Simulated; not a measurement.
1T (CdI2-type) ZrS₂ was calculated with PBE (plane waves, PAW).

Run with plane-wave cutoff 500 eV, 12×12×8 k mesh (along the axes of the cell as run), Fermi–Dirac smearing 0.05 eV, scalar-relativistic PAW data made under PBE.

Computed at the level's own relaxed cell.

### Question
Estimate the volume per atom, lattice parameter a, c axis length and band gap that the calculation returns.

### Answer

volume per atom: 26.46 Å³/atom
lattice parameter a: 3.685 Å
c axis length: 6.749 Å
band gap: 1.13 eV (on the SCF k mesh)

Measured, for comparison: band gap 1.7 eV (temperature not stated, not corrected to a static lattice, fundamental, indirect, our sources range from 1.68 to 1.78; as tabulated in Rybak et al. (2022), arXiv:2210.12074); lattice constant a 3.662 Å (temperature not stated, not corrected to a static lattice; as tabulated in Björkman (2014), arXiv:1406.2436); lattice parameter c 5.805 Å (temperature not stated, zero-point anharmonic expansion removed (computed with revB86b-DF2); no thermal correction; as tabulated in Björkman (2014), arXiv:1406.2436). Computed (rounded) less measured: lattice constant a +0.6 %, lattice parameter c +16.3 %.

Note: the cell comes from a level without a dispersion term, which matters for the spacing of layers, chains or molecules; the cell has widely spaced layers and the level no dispersion term, so their spacing and the moduli can rest on weak binding.

Spin–orbit coupling is not included.

The computed numbers hold no vibrational or temperature effects.
